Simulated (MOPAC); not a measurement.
Input for MOPAC: PM3 on PH, 2S+1 = 3, a point of a bond scan (R = 3.286 Å).

```
PM3 1SCF PRECISE CHARGE=0 UHF MS=1 THREADS=1
HP

P     -0.00000000 1    -0.00000000 1    -0.08928315 1
H      0.00000000 1     0.00000000 1     3.19633686 1
```

It printed:

```
*******************************************************************************
 **                                                                           **
 **                              MOPAC v23.2.5                                **
 **                                                                           **
 *******************************************************************************
 ** MOPAC's Digital Object Identifier: https://doi.org/10.5281/zenodo.6511958 **
 **                                                                           **
 ** Please cite the open-source release paper for use of this MOPAC version:  **
 ** J. E. Moussa and J. J. P. Stewart (2026)                                  **
 ** MOPAC: An open-source semiempirical molecular orbital program             **
 ** J. Open Source Softw., 11(119), 8025, https://doi.org/10.21105/joss.08025 **
 *******************************************************************************

                              PM3 CALCULATION RESULTS

 *******************************************************************************
 *  PM3        - The PM3 Hamiltonian to be used
 *  UHF        - UNRESTRICTED HARTREE-FOCK CALCULATION
 *
 *
 *
 *                 CHARGE ON SYSTEM = 0
 *
 *
 *
 *  MS=        - IN MECI, MAGNETIC COMPONENT OF SPIN =  1.0
 *  PRECISE    - TIGHTER CRITERIA TO BE USED
 *  1SCF       - DO 1 SCF AND THEN STOP
 *  THREADS=1  - MULTI-THREADING NOT USED
 *  T=         - A TIME OF 172800.0 SECONDS REQUESTED
 *  DUMP=N     - RESTART FILE WRITTEN EVERY 7200.0 SECONDS REQUESTED
 *******************************************************************************
PM3 1SCF PRECISE CHARGE=0 UHF MS=1 THREADS=1
 HP

   ATOM   CHEMICAL          X               Y               Z
  NUMBER   SYMBOL      (ANGSTROMS)     (ANGSTROMS)     (ANGSTROMS)

     1       P         -0.00000000  *  -0.00000000  *  -0.08928315  *
     2       H          0.00000000  *   0.00000000  *   3.19633686  *



          CARTESIAN COORDINATES

    NO.       ATOM           X           Y           Z

     1         P         -0.0000     -0.0000     -0.0893
     2         H          0.0000      0.0000      3.1963

  H: (PM3): J. J. P. STEWART, J. COMP. CHEM. 10, 209 (1989).
  P: (PM3): J. J. P. STEWART, J. COMP. CHEM. 10, 209 (1989).

           Empirical Formula: H P  =     2 atoms



      MOLECULAR POINT GROUP   :   C*v


          UHF CALCULATION, NO. OF ALPHA ELECTRONS =    4
                           NO. OF BETA  ELECTRONS =    2

 -------------------------------------------------------------------------------
 PM3 1SCF PRECISE CHARGE=0 UHF MS=1 THREADS=1
 HP



     1SCF WAS SPECIFIED, SO BFGS WAS NOT USED
     SCF FIELD WAS ACHIEVED


                              PM3 CALCULATION
                                                       MOPAC v23.2.5 Linux




          FINAL HEAT OF FORMATION =        139.67411 KCAL/MOL =     584.39646 KJ/MOL


          COSMO AREA              =         72.68 SQUARE ANGSTROMS
          COSMO VOLUME            =         50.31 CUBIC ANGSTROMS

          IONIZATION POTENTIAL    =          8.658839 EV
          ALPHA SOMO LUMO (EV)    =         -8.919 -2.559
          BETA  SOMO LUMO (EV)    =         -8.659 -2.297
          NO. OF ALPHA ELECTRONS  =          4
          NO. OF BETA  ELECTRONS  =          2
          MOLECULAR WEIGHT        =         31.9817         POINT GROUP:  C*v

          MOLECULAR DIMENSIONS (Angstroms)

            Atom       Atom       Distance
            H     2    P     1     3.28562
            H     2    P     1     0.00000
            P     1    H     2     0.00000


          SCF CALCULATIONS        =          1





   ATOM   CHEMICAL          X               Y               Z
  NUMBER   SYMBOL      (ANGSTROMS)     (ANGSTROMS)     (ANGSTROMS)

     1       P         -0.00000000  *  -0.00000000  *  -0.08928315  *
     2       H          0.00000000  *   0.00000000  *   3.19633686  *

                             CARTESIAN COORDINATES

   1    P       -0.000000000    -0.000000000    -0.089283150
   2    H        0.000000000     0.000000000     3.196336860


           Empirical Formula: H P  =     2 atoms



      MOLECULAR POINT GROUP   :   C*v


          ALPHA EIGENVALUES
 -20.16187 -13.04036  -8.91921  -8.91921  -2.55909


           BETA EIGENVALUES
 -18.59298  -8.65884  -2.29726  -2.29726   1.69608


              NET ATOMIC CHARGES AND DIPOLE CONTRIBUTIONS

  ATOM NO.   TYPE          CHARGE      No. of ELECS.   s-Pop       p-Pop
    1          P           0.000965        4.9990     1.99957     2.99947
    2          H          -0.000965        1.0010     1.00097
 DIPOLE           X         Y         Z       TOTAL
 POINT-CHG.     0.000     0.000    -0.015     0.015
 HYBRID         0.000     0.000     0.016     0.016
 SUM            0.000     0.000     0.000     0.000


          ATOMIC ORBITAL ELECTRON POPULATIONS

     Atom    s        px        py        pz
    1  P   1.99957   1.00000   1.00000   0.99947
    2  H   1.00097


                    (SZ)    =    1.000000
                    (S**2)  =    2.979886


          ATOMIC ORBITAL SPIN POPULATIONS

    Atom   Total    s     px     py     pz
         Atomic
    1  P  1.0105  0.000  1.000  1.000 -0.990
    2  H  0.9895  0.989

 **********************
 *                    *
 * JOB ENDED NORMALLY *
 *                    *
 **********************




 == MOPAC DONE ==
```

The run finished. Its determinant has ⟨S²⟩ = 2.98, a mixture of spin states.

Cost: roughly 0.020 core-seconds.
